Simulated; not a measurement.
SnS₂ (CdI2 type, space group No. 164), the unnamed program at the PBE level (PAW), all energies at zero smearing, with the estimated change up to a 700 eV cutoff added, with one set of potentials and settings (totals compare only within such a set). Cell of 3 atoms (1 Sn, 2 S): -7829.564 eV.

```json
[
 {"element": "Sn", "reference phase": "Fd-3m, 2 atoms in the cell", "E (eV/atom)": "-6024.2887"},
 {"element": "S", "reference phase": "Fddd, 32 atoms in the cell", "E (eV/atom)": "-902.0602"}
]
```

Formation energy per atom, worked out: (-7829.564 − 1×(-6024.2887) − 2×(-902.0602))/3 = -0.385 eV/atom (-37 kJ per mol of atoms), at 0 K, without zero-point energy or fitted corrections.

Measured, for comparison: ΔH_f (eV/atom) -0.53 [room temperature; 298 K; as given in Yubo Zhang, Daniil A. Kitchaev, Julia Yang et al., npj Computational Materials (2018), doi:10.1038/s41524-018-0065-z] against -0.39. The calculation is for a static lattice.

Space group P-3m1 (CdI2 type). The PBE relaxation kept the symmetry of its start. The volume lies over 15 % above that of the usual cell of this phase: another minimum, or an error of the functional. A crystal of weakly bound layers computed without a dispersion correction: the cell and the soft elastic constants depend strongly on that. The references are the lowest solids computed at this level, not always the standard phases. Scalar-relativistic: spin–orbit coupling is off unless named, which matters more the heavier the elements.

Potentials: the earlier of the program's two PAW sets.
